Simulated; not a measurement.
**NH₃ (triplet): trial inputs and their diagnosis at distance H1–H2 along a hydrogen transfer = 1.196 Å**

1 input is run for NH₃ (triplet) as typed; the log has to tell whether the result can be used and what must change.

Program: an electronic-structure code, Gaussian basis. Level of theory: the settings change from run to run. These are calculated values, not measurements.

6 further runs of the same task are left out: 6 that didn't finish.

### Step 1. What is computed

The geometry derives from fragments relaxed apart (PBE0/def2-TZVP) and kept rigid, so it is no stationary point. A hydrogen atom is moved between rigid fragments.

4 atoms, charge 0, spin multiplicity 3.

Atoms are counted from 1 here; the program's logs count them from 0.

Bond lengths: H2–N3 1.115 Å, N3–H4 1.040 Å. Angles: H2–N3–H4 105.0°.

### Step 2. Attempt 1

in.yaml

```yaml
crystal:
  periodic: [false, false, false]
  atoms:
    - {symbol: H, position_ang: [-2.124160, 0.059434, 0.000000]}
    - {symbol: H, position_ang: [-0.928160, 0.059434, 0.000000]}
    - {symbol: N, position_ang: [0.186840, 0.059434, 0.000000]}
    - {symbol: H, position_ang: [0.455922, -0.944792, 0.000000]}
basis:
  gaussian: {orbitals: 6-31G}
magnetization: {spin_polarized: false, initial_magnetization: 2}
correlation: {method: ccsd_t, frozen_orbitals: {H: 0}}
```

Launch:

```console
$ dft run in.yaml --threads 1 --pin off --events-out ev --progress --plain --max-ram 2393MiB
```

The log of the run:

```text
Functional definition: HF
  name "HF"
  cite "Fock, Z. Phys. 61, 126 (1930) doi:10.1007/BF01340294"
  parent pbe
  exchange = exact_x
  correlation = 0
Error: "frozen_orbitals" has no count for N
```

It took 0.03 s on 1 thread of Arm Neoverse V2, shared host.

Diagnosis: The run was refused. The frozen-orbital counts are incomplete or too large. Cure: leave frozen_orbitals out, or give each element a count that its core has.

### Step 3. How the runs ended

```
attempt                  level    ended                                                  cause    time
      1  CCSD(T) on ROHF/6-31G  refused  the frozen-orbital counts are incomplete or too large  0.03 s
```

1 refused.
